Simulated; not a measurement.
In the unnamed program at the PBE+D3(BJ) level (PAW), InSe in the hexagonal phase (P6_3/mmc; In on 4f, Se on 4f) relaxes to a = 4.032 Å, c = 16.766 Å. In has 3 nearest neighbours from 2.66 Å (trigonal pyramidal); Se has 3 nearest neighbours from 2.66 Å (trigonal pyramidal). Its formation energy from the elements is -0.48 eV/atom, with no fitted shifts.

The Kohn–Sham gap is 0.37 eV (direct). The valence maximum lies at Γ and the conduction minimum at Γ. Gap from PBE+D3(BJ) with spin–orbit coupling: 0.34 eV. The electron mass is 0.041, 0.11, 0.11 mₑ (principal values). The hole mass is 0.040, 2.9, 2.9 mₑ (principal values).

An equation-of-state fit gives a bulk modulus of 24.0 GPa.

Measured, for comparison: gap (eV) 1.17 [temperature not stated; as given in Sangtae Kim, Miso Lee, Changho Hong et al., Scientific Data (2020), doi:10.1038/s41597-020-00723-8] against 0.37 (0.34 with spin–orbit coupling). The calculation is for a static lattice.

The cell was relaxed with PBE+D3(BJ) under the symmetry of its start. The references are the lowest solids computed at this level, not always the standard phases. Scalar-relativistic: spin–orbit coupling is off unless named, which matters more the heavier the elements.

Potentials: the later of the program's two PAW sets.
